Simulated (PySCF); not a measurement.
**HS (SMILES [SH]): UPBE/def2-TZVPPD**

Aim: the energy change on altering one bond length of HS at UPBE/def2-TZVPPD, from 2 runs. 

Program for the calculation: PySCF 2.14.0.

12 further runs of the same task are left out: 1 that didn't finish, 11 set aside as unsound or not needed.

## Step 1: Starting point

The species is HS (2 atoms), meant as a doublet with charge 0. As SMILES, `[SH]`. The shape is that of a GFN2-xTB optimisation.

Bond lengths: S1–H2 1.330 Å.

## Step 2: A single-point energy at UPBE/def2-TZVPPD

job.py

```python
from pyscf import gto, dft

molecule = gto.M(
    atom='S 0.568010 -0.185670 0.292090; H -0.568010 0.185670 -0.292090',
    basis='def2-tzvppd',
    charge=0,
    max_memory=1860,
    verbose=4,
    spin=1,
)

mf = dft.UKS(molecule, xc='pbe')
mf.grids.level = 5
mf.conv_tol = 1e-10
mf.kernel()
if not mf.converged:
    mf = mf.newton().run(mf.mo_coeff, mf.mo_occ)

etot = mf.e_tot
print('E = %.10f Eh' % etot)
```

Run with:

```
$ OMP_NUM_THREADS=1 python job.py
```

The log of the run:

```text
PySCF version 2.14.0

[INPUT] num. atoms = 2
[INPUT] num. electrons = 17
[INPUT] charge = 0
[INPUT] spin (= nelec alpha-beta = 2S) = 1
[INPUT] symmetry False subgroup None
[INPUT] Mole.unit = angstrom
[INPUT] Symbol           X                Y                Z      unit          X                Y                Z       unit  Magmom
[INPUT]  1 S      0.568010000000  -0.185670000000   0.292090000000 AA    1.073383336014  -0.350865449548   0.551970103724 Bohr   0.0
[INPUT]  2 H     -0.568010000000   0.185670000000  -0.292090000000 AA   -1.073383336014   0.350865449548  -0.551970103724 Bohr   0.0

nuclear repulsion = 6.36460058197775
number of shells = 24
number of NR pGTOs = 91
number of NR cGTOs = 68
basis = def2-tzvppd
ecp = {}

******** <class 'pyscf.dft.uks.UKS'> ********
method = UKS
initial guess = minao
damping factor = 0
level_shift factor = 0
DIIS = <class 'pyscf.scf.diis.CDIIS'>
diis_start_cycle = 1
diis_space = 8
diis_damp = 0
SCF conv_tol = 1e-10
SCF conv_tol_grad = None
SCF max_cycles = 50
direct_scf = True
direct_scf_tol = 1e-13
number electrons alpha = 9  beta = 8
XC library pyscf.dft.libxc version 7.0.0
    S. Lehtola, C. Steigemann, M. J.T. Oliveira, and M. A.L. Marques.,  SoftwareX 7, 1–5 (2018)
XC functionals = pbe
    J. P. Perdew, K. Burke, and M. Ernzerhof.,  Phys. Rev. Lett. 77, 3865 (1996)
    J. P. Perdew, K. Burke, and M. Ernzerhof.,  Phys. Rev. Lett. 78, 1396 (1997)
    J. P. Perdew, K. Burke, and M. Ernzerhof.,  Phys. Rev. Lett. 77, 3865 (1996)
    J. P. Perdew, K. Burke, and M. Ernzerhof.,  Phys. Rev. Lett. 78, 1396 (1997)
radial grids:
    Treutler-Ahlrichs [JCP 102, 346 (1995); DOI:10.1063/1.469408] (M4) radial grids

becke partition: Becke, JCP 88, 2547 (1988); DOI:10.1063/1.454033
pruning grids: <function nwchem_prune>
grids dens level: 5
symmetrized grids: False
atomic radii adjust function: <function treutler_atomic_radii_adjust>
small_rho_cutoff = 0
Set gradient conv threshold to 1e-05
tot grids = 66592
init E= -398.523918359281
[... the frontier-level lines of each cycle are left out ...]



cycle= 1 E= -398.573406227906  delta_E= -0.0495  |g|= 0.0981  |ddm|= 0.678
cycle= 2 E= -398.576015077063  delta_E= -0.00261  |g|= 0.0668  |ddm|= 0.148
cycle= 3 E= -398.578574970118  delta_E= -0.00256  |g|= 0.0339  |ddm|= 0.0948
cycle= 4 E= -398.579108800118  delta_E= -0.000534  |g|= 0.00455  |ddm|= 0.0259
cycle= 5 E= -398.579116819799  delta_E= -8.02e-06  |g|= 0.00277  |ddm|= 0.00565
cycle= 6 E= -398.579120652767  delta_E= -3.83e-06  |g|= 0.000237  |ddm|= 0.00209
cycle= 7 E= -398.579120693683  delta_E= -4.09e-08  |g|= 2e-05  |ddm|= 0.000221
cycle= 8 E= -398.579120694184  delta_E= -5.01e-10  |g|= 3.49e-06  |ddm|= 3.33e-05
cycle= 9 E= -398.579120694195  delta_E= -1.01e-11  |g|= 1.09e-06  |ddm|= 5.89e-06
Extra cycle  E= -398.579120694194  delta_E= 9.09e-13  |g|= 1.22e-06  |ddm|= 2.19e-06
converged SCF energy = -398.579120694194  <S^2> = 0.75398328  2S+1 = 2.0039793
E = -398.5791206942 Eh
```

It took 4.5 s on 1 thread of Arm Neoverse V2, shared host; peak memory 0.32 GiB.

## Step 3: The distorted shape, same level

job.py

```python
from pyscf import gto, dft

mol = gto.Mole()
mol.atom = 'S 1.476790 -0.482730 0.759416; H -0.568010 0.185670 -0.292090'
mol.max_memory = 1860
mol.verbose = 3
mol.spin = 1
mol.basis = 'def2-tzvppd'
mol.build()

myscf = dft.UKS(mol, xc='pbe')
myscf.conv_tol = 1e-10
myscf.grids.level = 5
myscf.kernel()
if not myscf.converged:
    myscf = myscf.newton().run(myscf.mo_coeff, myscf.mo_occ)

e_tot = myscf.e_tot
print('E = %.10f Eh' % e_tot)
```

Run with:

```
$ OMP_NUM_THREADS=1 python job.py
```

The log of the run:

```text
SCF not converged.
SCF energy = -398.457594382463 after 50 cycles  <S^2> = 0.93030874  2S+1 = 2.1728403
converged SCF energy = -398.46467049752  <S^2> = 1.1514122  2S+1 = 2.3676252
E = -398.4646704975 Eh
```

Wall time 38 s (1 thread of Arm Neoverse V2, shared host); peak memory 0.38 GiB.

## Step 4: What came out

At UPBE/def2-TZVPPD:

```
                                                         quantity          value
                                        first shape: total energy  -398.57912 Eh
                                       first shape: dipole moment         0.75 D
                  first shape: HOMO energy (highest over α and β)       -6.23 eV
                   first shape: LUMO energy (lowest over α and β)       -5.80 eV
                                                first shape: ⟨S²⟩          0.754
                                    distorted shape: total energy  -398.46467 Eh
                                   distorted shape: dipole moment         0.70 D
              distorted shape: HOMO energy (highest over α and β)       -6.05 eV
               distorted shape: LUMO energy (lowest over α and β)       -5.58 eV
                                            distorted shape: ⟨S²⟩          1.151
energy change with the S1–H2 bond stretched from 1.330 to 2.395 Å       3.114 eV
```

In words: With the S1–H2 bond stretched from 1.330 to 2.395 Å the energy rises by 3.11 eV (72 kcal/mol). The first shape isn't relaxed at this level, so the change isn't measured from a minimum. ⟨S²⟩ (distorted shape) is 1.15 where a pure doublet has 0.75: the reference is spin-contaminated.
